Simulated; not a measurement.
# SiHO2 (doublet): wB97M-V, B2PLYP, PBE-QIDH, RPA-PBE over vertical spin and charge gaps and displaced geometries, cc-pVDZ

Aim: run SiHO2 (doublet) with these functionals over vertical spin and charge gaps and displaced geometries, and hold them against the top wave-function level at the same points.

The runs use an electronic-structure code, Gaussian basis; cc-pVDZ, all electrons in the functionals, frozen cores in the correlation of double hybrids and RPA.

To be run: wB97M-V, B2PLYP, PBE-QIDH, RPA-PBE, at charge 0, doublet; charge 0, quartet; charge 1, singlet; charge 1, triplet; displaced geometry v1; displaced geometry v2 (not every functional at every point).

16 further runs of the same task are left out: 3 for a known fault of the program, 4 that didn't finish, 9 set aside as unsound or not needed.

### 1 The geometry

The geometry is a PBE0/def2-TZVP stationary point (not a proven minimum).

4 atoms, charge 0, spin multiplicity 2.

Atoms are counted from 1 here; the program's logs count them from 0.

Bond lengths: O1–Si3 1.627 Å, O1–H4 0.965 Å, O2–Si3 1.525 Å. Angles: Si3–O1–H4 116.9°, O1–Si3–O2 127.5°.

Coordinates:

| atom | x (Å) | y (Å) | z (Å) |
| --- | --- | --- | --- |
| O1 | 0.0000 | 0.1999 | 1.4346 |
| O2 | 0.0000 | 0.4066 | -1.3852 |
| Si3 | 0.0000 | -0.3871 | -0.0832 |
| H4 | 0.0000 | 1.1595 | 1.5318 |

No dispersion term is added; wB97M-V holds VV10 nonlocal correlation.

The geometry shown and the zero of energy belong to the point charge 0, doublet. The yardstick, UCCSDT(Q), and other wave-function levels (R restricted, U unrestricted, valence and pair active spaces) come from earlier runs.

### 2 wB97M-V, charge 0, doublet

Input file in.yaml:

```yaml
crystal:
  periodic: [false, false, false]
  atoms:
    - {symbol: O, position_ang: [0.000000, 0.199858, 1.434628]}
    - {symbol: O, position_ang: [0.000000, 0.406627, -1.385152]}
    - {symbol: Si, position_ang: [0.000000, -0.387106, -0.083158]}
    - {symbol: H, position_ang: [0.000000, 1.159459, 1.531796]}
basis:
  gaussian: {orbitals: cc-pVDZ}
magnetization: {spin_polarized: true, initial_magnetization: 1}
hamiltonian: {xc: {name: wB97M-V}}
output: {forces: true, orbitals: {seedname: orbitals}}
```

The run is started by

```
> dft run in.yaml --threads 1 --pin off --events-out ev --progress --plain --max-ram 2393MiB
```

The program printed, shortened:

```text
Functional definition: wB97M-V
  name "wB97M-V"
  cite "Mardirossian & Head-Gordon, J. Chem. Phys. 144, 214110 (2016) doi:10.1063/1.4952647"
  cite "Becke, J. Chem. Phys. 107, 8554 (1997) doi:10.1063/1.475007"
  cite "Vydrov & Van Voorhis, J. Chem. Phys. 133, 244103 (2010) doi:10.1063/1.3521275"
  # Of w^i u^j: cxij and so on, Table III.
[...]
  gx(w, u) = 1 - cx + cx01*u + cx10*w
  gss(w, u) = css00 + css04*u^4 + css10*w + css20*w^2 + css43*w^4*u^3
  gos(w, u) = cos00 + cos10*w + (cos20 + cos21*u)*w^2 + (cos60 + cos61*u)*w^6
[...]
      + integral(e_c_pw_mod_opposite_spin*gos(b97_w_opposite, b97_u_opposite)) + vv10(b, c)
484 factors; integrals over basis functions are off by at most 1.4e-3 eV
133 factors; integrals over basis functions are off by at most 9.3e-6 eV
[...]
mean field -11986.02879774 eV, -440.4784338949 hartree, gradient 2.9e-5 eV, S^2 0.753712; 0 other end points of the search recorded, 0 dependent functions left out
[...]
reference -11986.02882774 eV, -440.4784349972 hartree; 16, 15 occupied and 35, 36 virtual orbitals, 484 factors
Total energy: -11986.02882774 eV, -440.4784349972 hartree
Atom 0 at     0.000000     0.199858     1.434628 Å, force    -0.000000     0.202825     1.288210 eV/Å
Atom 1 at     0.000000     0.406627    -1.385152 Å, force    -0.000000     0.938127    -1.470572 eV/Å
Atom 2 at     0.000000    -0.387106    -0.083158 Å, force     0.000000    -1.478367     0.154928 eV/Å
Atom 3 at     0.000000     1.159459     1.531796 Å, force     0.000000     0.337414     0.027434 eV/Å
Dipole moment:     0.000000     0.017799     0.538021 e Å
```

Wall time 8.5 s (1 thread of Arm Neoverse V2, shared host).

From the report: ⟨S²⟩ of the determinant 0.754 (pure doublet: 0.75).

### 3 wB97M-V, charge 0, quartet

Edit in.yaml of step 2 so:

```diff
@@ -9,3 +9,3 @@
   gaussian: {orbitals: cc-pVDZ}
-magnetization: {spin_polarized: true, initial_magnetization: 1}
+magnetization: {spin_polarized: true, initial_magnetization: 3}
 hamiltonian: {xc: {name: wB97M-V}}
```

Launched as before.

The program printed, shortened:

```text
Functional definition: wB97M-V
  name "wB97M-V"
  cite "Mardirossian & Head-Gordon, J. Chem. Phys. 144, 214110 (2016) doi:10.1063/1.4952647"
  cite "Becke, J. Chem. Phys. 107, 8554 (1997) doi:10.1063/1.475007"
  cite "Vydrov & Van Voorhis, J. Chem. Phys. 133, 244103 (2010) doi:10.1063/1.3521275"
  # Of w^i u^j: cxij and so on, Table III.
[...]
  gx(w, u) = 1 - cx + cx01*u + cx10*w
  gss(w, u) = css00 + css04*u^4 + css10*w + css20*w^2 + css43*w^4*u^3
  gos(w, u) = cos00 + cos10*w + (cos20 + cos21*u)*w^2 + (cos60 + cos61*u)*w^6
[...]
      + integral(e_c_pw_mod_opposite_spin*gos(b97_w_opposite, b97_u_opposite)) + vv10(b, c)
485 factors; integrals over basis functions are off by at most 1.4e-3 eV
133 factors; integrals over basis functions are off by at most 9.3e-6 eV
[...]
mean field -11980.77623711 eV, -440.2854058518 hartree, gradient 1.2e-7 eV, S^2 3.752974; 2 other end points of the search recorded, 0 dependent functions left out
[...]
reference -11980.77626648 eV, -440.2854069315 hartree; 17, 14 occupied and 34, 37 virtual orbitals, 485 factors
Total energy: -11980.77626648 eV, -440.2854069315 hartree
Atom 0 at     0.000000     0.199858     1.434628 Å, force    -0.000000     1.073503     2.024294 eV/Å
Atom 1 at     0.000000     0.406627    -1.385152 Å, force     0.000000     5.490276    -8.235157 eV/Å
Atom 2 at     0.000000    -0.387106    -0.083158 Å, force     0.000000    -6.761624     6.114599 eV/Å
Atom 3 at     0.000000     1.159459     1.531796 Å, force     0.000000     0.197844     0.096264 eV/Å
Dipole moment:     0.000000     0.289052     0.071530 e Å
```

It took 23 s on 1 thread of Arm Neoverse V2, shared host.

From the report: ⟨S²⟩ of the determinant 3.753 (pure quartet: 3.75).

From charge 0, doublet: +121.1 kcal/mol.

### 4 wB97M-V, charge 1, singlet

Edit in.yaml of step 3 so:

```diff
@@ -9,3 +9,4 @@
   gaussian: {orbitals: cc-pVDZ}
-magnetization: {spin_polarized: true, initial_magnetization: 3}
+total_charge: 1
+magnetization: {spin_polarized: true, initial_magnetization: 0}
 hamiltonian: {xc: {name: wB97M-V}}
```

Launched as before.

The program printed, shortened:

```text
Functional definition: wB97M-V
  name "wB97M-V"
  cite "Mardirossian & Head-Gordon, J. Chem. Phys. 144, 214110 (2016) doi:10.1063/1.4952647"
  cite "Becke, J. Chem. Phys. 107, 8554 (1997) doi:10.1063/1.475007"
  cite "Vydrov & Van Voorhis, J. Chem. Phys. 133, 244103 (2010) doi:10.1063/1.3521275"
  # Of w^i u^j: cxij and so on, Table III.
[...]
  gx(w, u) = 1 - cx + cx01*u + cx10*w
  gss(w, u) = css00 + css04*u^4 + css10*w + css20*w^2 + css43*w^4*u^3
  gos(w, u) = cos00 + cos10*w + (cos20 + cos21*u)*w^2 + (cos60 + cos61*u)*w^6
[...]
      + integral(e_c_pw_mod_opposite_spin*gos(b97_w_opposite, b97_u_opposite)) + vv10(b, c)
484 factors; integrals over basis functions are off by at most 1.4e-3 eV
133 factors; integrals over basis functions are off by at most 9.3e-6 eV
[...]
mean field -11976.09483920 eV, -440.1133676518 hartree, gradient 7.0e-6 eV, S^2 0.000000; 3 other end points of the search recorded, 0 dependent functions left out
[...]
reference -11976.09486905 eV, -440.1133687491 hartree; 15, 15 occupied and 36, 36 virtual orbitals, 484 factors
Total energy: -11976.09486905 eV, -440.1133687491 hartree
Atom 0 at     0.000000     0.199858     1.434628 Å, force    -0.000000    -2.429825    -0.140157 eV/Å
Atom 1 at     0.000000     0.406627    -1.385152 Å, force     0.000000    -0.718865    -1.387542 eV/Å
Atom 2 at     0.000000    -0.387106    -0.083158 Å, force     0.000000     2.242136     1.595173 eV/Å
Atom 3 at     0.000000     1.159459     1.531796 Å, force     0.000000     0.906553    -0.067474 eV/Å
Dipole moment:     0.000000    -0.376506     0.426495 e Å
```

Wall time 12 s (1 thread of Arm Neoverse V2, shared host).

From the report: ⟨S²⟩ of the determinant 0.000 (pure singlet: 0.00).

From charge 0, doublet: +229.1 kcal/mol.

### 5 wB97M-V, charge 1, triplet

Edit in.yaml of step 4 so:

```diff
@@ -10,4 +10,4 @@
 total_charge: 1
-magnetization: {spin_polarized: true, initial_magnetization: 0}
+magnetization: {spin_polarized: true, initial_magnetization: 2}
 hamiltonian: {xc: {name: wB97M-V}}
-output: {forces: true, orbitals: {seedname: orbitals}}
+output: {orbitals: {seedname: orbitals}}
```

Launched as before.

The program printed, shortened:

```text
Functional definition: wB97M-V
  name "wB97M-V"
  cite "Mardirossian & Head-Gordon, J. Chem. Phys. 144, 214110 (2016) doi:10.1063/1.4952647"
  cite "Becke, J. Chem. Phys. 107, 8554 (1997) doi:10.1063/1.475007"
  cite "Vydrov & Van Voorhis, J. Chem. Phys. 133, 244103 (2010) doi:10.1063/1.3521275"
  # Of w^i u^j: cxij and so on, Table III.
[...]
  gx(w, u) = 1 - cx + cx01*u + cx10*w
  gss(w, u) = css00 + css04*u^4 + css10*w + css20*w^2 + css43*w^4*u^3
  gos(w, u) = cos00 + cos10*w + (cos20 + cos21*u)*w^2 + (cos60 + cos61*u)*w^6
[...]
      + integral(e_c_pw_mod_opposite_spin*gos(b97_w_opposite, b97_u_opposite)) + vv10(b, c)
484 factors; integrals over basis functions are off by at most 1.4e-3 eV
133 factors; integrals over basis functions are off by at most 9.3e-6 eV
[...]
mean field -11974.87953868 eV, -440.0687061817 hartree, gradient 7.0e-6 eV, S^2 2.004292; 1 other end points of the search recorded, 0 dependent functions left out
reference -11974.87956805 eV, -440.0687072609 hartree; 16, 14 occupied and 35, 37 virtual orbitals, 484 factors
Total energy: -11974.87956805 eV, -440.0687072609 hartree
```

Run time: 11 s. Hardware: 1 thread of Arm Neoverse V2, shared host.

From the report: ⟨S²⟩ of the determinant 2.004 (pure triplet: 2.00).

From charge 0, doublet: +257.1 kcal/mol.

### 6 wB97M-V, displaced geometry v1

Input file in.yaml:

```yaml
crystal:
  periodic: [false, false, false]
  atoms:
    - {symbol: O, position_ang: [-0.020531, 0.184565, 1.462662]}
    - {symbol: O, position_ang: [-0.021364, 0.375191, -1.368271]}
    - {symbol: Si, position_ang: [0.026600, -0.359232, -0.108891]}
    - {symbol: H, position_ang: [-0.076177, 1.124519, 1.535866]}
basis:
  gaussian: {orbitals: cc-pVDZ}
magnetization: {spin_polarized: true, initial_magnetization: 1}
hamiltonian: {xc: {name: wB97M-V}}
output: {forces: true, orbitals: {seedname: orbitals}}
```

The command is unchanged.

The program printed, shortened:

```text
Functional definition: wB97M-V
  name "wB97M-V"
  cite "Mardirossian & Head-Gordon, J. Chem. Phys. 144, 214110 (2016) doi:10.1063/1.4952647"
  cite "Becke, J. Chem. Phys. 107, 8554 (1997) doi:10.1063/1.475007"
  cite "Vydrov & Van Voorhis, J. Chem. Phys. 133, 244103 (2010) doi:10.1063/1.3521275"
  # Of w^i u^j: cxij and so on, Table III.
[...]
  gx(w, u) = 1 - cx + cx01*u + cx10*w
  gss(w, u) = css00 + css04*u^4 + css10*w + css20*w^2 + css43*w^4*u^3
  gos(w, u) = cos00 + cos10*w + (cos20 + cos21*u)*w^2 + (cos60 + cos61*u)*w^6
[...]
      + integral(e_c_pw_mod_opposite_spin*gos(b97_w_opposite, b97_u_opposite)) + vv10(b, c)
484 factors; integrals over basis functions are off by at most 1.3e-3 eV
133 factors; integrals over basis functions are off by at most 9.8e-6 eV
[...]
mean field -11985.78099434 eV, -440.4693272878 hartree, gradient 6.2e-5 eV, S^2 0.752786; 0 other end points of the search recorded, 0 dependent functions left out
[...]
reference -11985.78102432 eV, -440.4693283896 hartree; 16, 15 occupied and 35, 36 virtual orbitals, 484 factors
Total energy: -11985.78102432 eV, -440.4693283896 hartree
Atom 0 at    -0.020531     0.184565     1.462662 Å, force     0.079447    -1.251940     0.098736 eV/Å
Atom 1 at    -0.021364     0.375191    -1.368271 Å, force    -0.207882     3.228592    -5.241263 eV/Å
Atom 2 at     0.026600    -0.359232    -0.108891 Å, force     0.225765    -3.514285     4.946314 eV/Å
Atom 3 at    -0.076177     1.124519     1.535866 Å, force    -0.097331     1.537633     0.196213 eV/Å
Dipole moment:     0.001211     0.020169     0.477520 e Å
```

Run time: 8 s. Hardware: 1 thread of Arm Neoverse V2, shared host.

From the report: ⟨S²⟩ of the determinant 0.753 (pure doublet: 0.75).

From charge 0, doublet: +5.7 kcal/mol.

### 7 wB97M-V, displaced geometry v2

Input file in.yaml:

```yaml
crystal:
  periodic: [false, false, false]
  atoms:
    - {symbol: O, position_ang: [0.083836, 0.210030, 1.429665]}
    - {symbol: O, position_ang: [-0.081038, 0.425173, -1.378521]}
    - {symbol: Si, position_ang: [-0.004418, -0.400984, -0.084707]}
    - {symbol: H, position_ang: [0.078691, 1.090311, 1.548461]}
basis:
  gaussian: {orbitals: cc-pVDZ}
magnetization: {spin_polarized: true, initial_magnetization: 1}
hamiltonian: {xc: {name: wB97M-V}}
output: {orbitals: {seedname: orbitals}}
```

Launched as before.

The program printed, shortened:

```text
Functional definition: wB97M-V
  name "wB97M-V"
  cite "Mardirossian & Head-Gordon, J. Chem. Phys. 144, 214110 (2016) doi:10.1063/1.4952647"
  cite "Becke, J. Chem. Phys. 107, 8554 (1997) doi:10.1063/1.475007"
  cite "Vydrov & Van Voorhis, J. Chem. Phys. 133, 244103 (2010) doi:10.1063/1.3521275"
  # Of w^i u^j: cxij and so on, Table III.
[...]
  gx(w, u) = 1 - cx + cx01*u + cx10*w
  gss(w, u) = css00 + css04*u^4 + css10*w + css20*w^2 + css43*w^4*u^3
  gos(w, u) = cos00 + cos10*w + (cos20 + cos21*u)*w^2 + (cos60 + cos61*u)*w^6
[...]
      + integral(e_c_pw_mod_opposite_spin*gos(b97_w_opposite, b97_u_opposite)) + vv10(b, c)
483 factors; integrals over basis functions are off by at most 1.5e-3 eV
133 factors; integrals over basis functions are off by at most 9.1e-6 eV
[...]
mean field -11985.84942674 eV, -440.4718421320 hartree, gradient 3.0e-5 eV, S^2 0.754177; 0 other end points of the search recorded, 0 dependent functions left out
reference -11985.84945657 eV, -440.4718432284 hartree; 16, 15 occupied and 35, 36 virtual orbitals, 483 factors
Total energy: -11985.84945657 eV, -440.4718432284 hartree
```

Wall time 8 s (1 thread of Arm Neoverse V2, shared host).

From the report: ⟨S²⟩ of the determinant 0.754 (pure doublet: 0.75).

From charge 0, doublet: +4.1 kcal/mol.

### 8 B2PLYP, charge 0, doublet

Input file in.yaml:

```yaml
crystal:
  periodic: [false, false, false]
  atoms:
    - {symbol: O, position_ang: [0.000000, 0.199858, 1.434628]}
    - {symbol: O, position_ang: [0.000000, 0.406627, -1.385152]}
    - {symbol: Si, position_ang: [0.000000, -0.387106, -0.083158]}
    - {symbol: H, position_ang: [0.000000, 1.159459, 1.531796]}
basis:
  gaussian: {orbitals: cc-pVDZ}
magnetization: {spin_polarized: true, initial_magnetization: 1}
hamiltonian: {xc: {name: B2PLYP}}
correlation: {electrons: outside_noble_gas}
```

The command is unchanged.

The program printed, shortened:

```text
Functional definition: B2PLYP
  name "B2PLYP"
  cite "Grimme, J. Chem. Phys. 124, 034108 (2006) doi:10.1063/1.2148954"
  cite "Becke, Phys. Rev. A 38, 3098 (1988) doi:10.1103/PhysRevA.38.3098"
  cite "Lee, Yang & Parr, Phys. Rev. B 37, 785 (1988) doi:10.1103/PhysRevB.37.785"
[...]
484 factors; integrals over basis functions are off by at most 1.4e-3 eV
[...]
mean field -11976.76449909 eV, -440.1379771991 hartree, gradient 3.7e-6 eV, S^2 0.759440; 2 other end points of the search recorded, 0 dependent functions left out
7 core orbitals not correlated: weight in the atoms' cores, before any rotation towards them, 1.000 or more for the frozen orbitals, at most 0.000 for the correlated occupied ones
reference -11976.76460704 eV, -440.1379811662 hartree; 9, 8 occupied and 35, 36 virtual orbitals, 484 factors
second order -15.45748178 eV of doubles, -0.00000000 eV of singles
Total energy: -11980.93812712 eV, -440.2913552003 hartree
```

It took 3.1 s on 1 thread of Arm Neoverse V2, shared host.

From the report: ⟨S²⟩ of the determinant 0.759 (pure doublet: 0.75).

### 9 B2PLYP, charge 0, quartet

Edit in.yaml of step 8 so:

```diff
@@ -9,3 +9,3 @@
   gaussian: {orbitals: cc-pVDZ}
-magnetization: {spin_polarized: true, initial_magnetization: 1}
+magnetization: {spin_polarized: true, initial_magnetization: 3}
 hamiltonian: {xc: {name: B2PLYP}}
```

Launched as before.

The program printed, shortened:

```text
Functional definition: B2PLYP
  name "B2PLYP"
  cite "Grimme, J. Chem. Phys. 124, 034108 (2006) doi:10.1063/1.2148954"
  cite "Becke, Phys. Rev. A 38, 3098 (1988) doi:10.1103/PhysRevA.38.3098"
  cite "Lee, Yang & Parr, Phys. Rev. B 37, 785 (1988) doi:10.1103/PhysRevB.37.785"
[...]
485 factors; integrals over basis functions are off by at most 1.4e-3 eV
[...]
mean field -11972.38638243 eV, -439.9770843795 hartree, gradient 1.3e-6 eV, S^2 3.755637; 3 other end points of the search recorded, 0 dependent functions left out
7 core orbitals not correlated: weight in the atoms' cores, before any rotation towards them, 1.000 or more for the frozen orbitals, at most 0.000 for the correlated occupied ones
reference -11972.38649302 eV, -439.9770884433 hartree; 10, 7 occupied and 34, 37 virtual orbitals, 485 factors
second order -12.53273896 eV of doubles, -0.00000000 eV of singles
Total energy: -11975.77033254 eV, -440.1014422520 hartree
```

Run time: 5.5 s. Hardware: 1 thread of Arm Neoverse V2, shared host.

From the report: ⟨S²⟩ of the determinant 3.756 (pure quartet: 3.75).

From charge 0, doublet: +119.2 kcal/mol.

### 10 B2PLYP, charge 1, singlet

Edit in.yaml of step 9 so:

```diff
@@ -9,3 +9,4 @@
   gaussian: {orbitals: cc-pVDZ}
-magnetization: {spin_polarized: true, initial_magnetization: 3}
+total_charge: 1
+magnetization: {spin_polarized: true, initial_magnetization: 0}
 hamiltonian: {xc: {name: B2PLYP}}
```

The command is unchanged.

The program printed, shortened:

```text
Functional definition: B2PLYP
  name "B2PLYP"
  cite "Grimme, J. Chem. Phys. 124, 034108 (2006) doi:10.1063/1.2148954"
  cite "Becke, Phys. Rev. A 38, 3098 (1988) doi:10.1103/PhysRevA.38.3098"
  cite "Lee, Yang & Parr, Phys. Rev. B 37, 785 (1988) doi:10.1103/PhysRevB.37.785"
[...]
484 factors; integrals over basis functions are off by at most 1.4e-3 eV
[...]
mean field -11966.95911841 eV, -439.7776361052 hartree, gradient 4.6e-6 eV, S^2 0.588842; 7 other end points of the search recorded, 0 dependent functions left out
7 core orbitals not correlated: weight in the atoms' cores, before any rotation towards them, 1.000 or more for the frozen orbitals, at most 0.000 for the correlated occupied ones
reference -11966.95922207 eV, -439.7776399150 hartree; 8, 8 occupied and 36, 36 virtual orbitals, 484 factors
second order -14.18842215 eV of doubles, -0.00000000 eV of singles
Total energy: -11970.79009606 eV, -439.9184219371 hartree
```

It took 7 s on 1 thread of Arm Neoverse V2, shared host.

From the report: ⟨S²⟩ of the determinant 0.589 (pure singlet: 0.00). The determinant is far from a pure spin state, so its energy mixes those of several spin states (harmless only where they are near-degenerate, as at dissociation).

From charge 0, doublet: +234.0 kcal/mol.

### 11 B2PLYP, charge 1, triplet

Edit in.yaml of step 10 so:

```diff
@@ -10,3 +10,3 @@
 total_charge: 1
-magnetization: {spin_polarized: true, initial_magnetization: 0}
+magnetization: {spin_polarized: true, initial_magnetization: 2}
 hamiltonian: {xc: {name: B2PLYP}}
```

The command is unchanged.

The program printed, shortened:

```text
Functional definition: B2PLYP
  name "B2PLYP"
  cite "Grimme, J. Chem. Phys. 124, 034108 (2006) doi:10.1063/1.2148954"
  cite "Becke, Phys. Rev. A 38, 3098 (1988) doi:10.1103/PhysRevA.38.3098"
  cite "Lee, Yang & Parr, Phys. Rev. B 37, 785 (1988) doi:10.1103/PhysRevB.37.785"
[...]
484 factors; integrals over basis functions are off by at most 1.4e-3 eV
[...]
mean field -11966.28508824 eV, -439.7528659536 hartree, gradient 3.8e-6 eV, S^2 2.006436; 3 other end points of the search recorded, 0 dependent functions left out
7 core orbitals not correlated: weight in the atoms' cores, before any rotation towards them, 1.000 or more for the frozen orbitals, at most 0.000 for the correlated occupied ones
reference -11966.28519311 eV, -439.7528698072 hartree; 9, 7 occupied and 35, 37 virtual orbitals, 484 factors
second order -12.92430256 eV of doubles, -0.00000000 eV of singles
Total energy: -11969.77475480 eV, -439.8811088341 hartree
```

Wall time 4.4 s (1 thread of Arm Neoverse V2, shared host).

From the report: ⟨S²⟩ of the determinant 2.006 (pure triplet: 2.00).

From charge 0, doublet: +257.4 kcal/mol.

### 12 B2PLYP, displaced geometry v1

Input file in.yaml:

```yaml
crystal:
  periodic: [false, false, false]
  atoms:
    - {symbol: O, position_ang: [-0.020531, 0.184565, 1.462662]}
    - {symbol: O, position_ang: [-0.021364, 0.375191, -1.368271]}
    - {symbol: Si, position_ang: [0.026600, -0.359232, -0.108891]}
    - {symbol: H, position_ang: [-0.076177, 1.124519, 1.535866]}
basis:
  gaussian: {orbitals: cc-pVDZ}
magnetization: {spin_polarized: true, initial_magnetization: 1}
hamiltonian: {xc: {name: B2PLYP}}
correlation: {electrons: outside_noble_gas}
```

Launched as before.

The program printed, shortened:

```text
Functional definition: B2PLYP
  name "B2PLYP"
  cite "Grimme, J. Chem. Phys. 124, 034108 (2006) doi:10.1063/1.2148954"
  cite "Becke, Phys. Rev. A 38, 3098 (1988) doi:10.1103/PhysRevA.38.3098"
  cite "Lee, Yang & Parr, Phys. Rev. B 37, 785 (1988) doi:10.1103/PhysRevB.37.785"
[...]
484 factors; integrals over basis functions are off by at most 1.3e-3 eV
[...]
mean field -11976.54874737 eV, -440.1300484697 hartree, gradient 6.1e-6 eV, S^2 0.756586; 1 other end points of the search recorded, 0 dependent functions left out
7 core orbitals not correlated: weight in the atoms' cores, before any rotation towards them, 1.000 or more for the frozen orbitals, at most 0.000 for the correlated occupied ones
reference -11976.54885557 eV, -440.1300524459 hartree; 9, 8 occupied and 35, 36 virtual orbitals, 484 factors
second order -15.26092111 eV of doubles, -0.00000000 eV of singles
Total energy: -11980.66930427 eV, -440.2814761427 hartree
```

Wall time 2 s (1 thread of Arm Neoverse V2, shared host).

From the report: ⟨S²⟩ of the determinant 0.757 (pure doublet: 0.75).

From charge 0, doublet: +6.2 kcal/mol.

[end of part 1 of 2]
